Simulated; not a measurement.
We consider 2H WS2, described by RPBE (plane waves, PAW).

Run with plane-wave cutoff 520 eV, 12×12×4 k mesh (along the axes of the cell as run), Fermi–Dirac smearing 0.01 eV, no spin polarisation, scalar-relativistic PAW data made under PBE.

Response to compression and expansion:

Shape and atoms are relaxed at each volume.

```tsv
V (Å³/atom)	P (GPa)	direct gap at Γ (eV)	smallest gap on the k mesh (eV)	c (Å)
23.483	0.10	2.675	1.607	15.797
23.972	0.05	2.692	1.622	16.120
24.461	0.00	2.704	1.633	16.442
24.950	-0.02	2.718	1.647	16.769
25.440	-0.04	2.729	1.658	17.095
```

The fundamental gap (1.63 eV at the equilibrium volume, with added k points) lies elsewhere than Γ–Γ.

Measured, for comparison: band gap 1.35 eV (room temperature, no zero-point or thermal correction, bulk 2H; as tabulated in Bastos et al. (2019), arXiv:1903.08112).

Note: RPBE has no dispersion term, so the layers hardly bind and the relaxed cell lies far above the measured volume, in a very shallow minimum. All rows have layers much further apart than in the real crystal, so the gaps are not those of bulk WS2 at its measured spacing.

Spin–orbit coupling is not included.

The program is a quantum-chemistry and plane-wave code.
